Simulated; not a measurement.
Results of r²SCAN+rVV10 (plane waves, PAW) for chalcopyrite CdSnP2.

Numerical settings: plane-wave cutoff 560 eV, 8×8×8 k mesh, Fermi–Dirac smearing 0.01 eV, scalar-relativistic PAW data made under PBE.

The cell is scaled about its equilibrium volume (c/a stays at 1.954):

Shape and atoms are relaxed at each volume.

```tsv
V (Å³/atom)	P (GPa)	direct gap at Γ (eV)
24.216	3.00	1.011
24.721	1.41	0.911
25.225	-0.02	0.812
25.730	-1.29	0.716
26.234	-2.43	0.623
```

A straight line through the gaps at Γ against ln V gives a volume deformation potential dE_g(Γ)/d ln V of -4.9 eV: the gap at Γ widens under compression.

Measured, for comparison: band gap 1.17 eV (temperature not stated, no zero-point or thermal correction, direct or pseudo-direct at Γ; as tabulated in Ghosh et al. (2024), arXiv:2401.16805).

Note: the relaxation could not lower the start's symmetry, so the cell can be a saddle point above a distorted one; the bulk modulus comes from volumes at which shape and atoms were relaxed.

Spin–orbit coupling is not included.
